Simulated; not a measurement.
In DFT-PBE with PAW potentials, BeSe in the zinc blende structure (F-43m) relaxes to a = 5.178 Å. Be has 4 nearest neighbours from 2.24 Å (tetrahedral); Se has 4 nearest neighbours from 2.24 Å (tetrahedral). Against the elements it lies at -798 meV/atom, with no fitted shifts.

It is gapped at this level: 2.67 eV (indirect). The valence maximum lies at Γ and the conduction minimum at X (3 equivalent valleys).

Measured, for comparison: gap (eV) 4.00 [temperature not stated; as given in arXiv:1807.05623] against 2.67 (no spin–orbit coupling); a (Å) 5.139 [temperature not stated; as given in Fabio Bernardini, Maria Peressi, Vincenzo Fiorentini, Physical review. B, Condensed matter (2000), arXiv:cond-mat/0007180] against 5.178. The calculation is for a static lattice.

The PBE relaxation kept the symmetry of its start. The references are the lowest solids computed at this level, not always the standard phases. Spin–orbit coupling is left out wherever it is not named.

Potentials: the later of the program's two PAW sets.
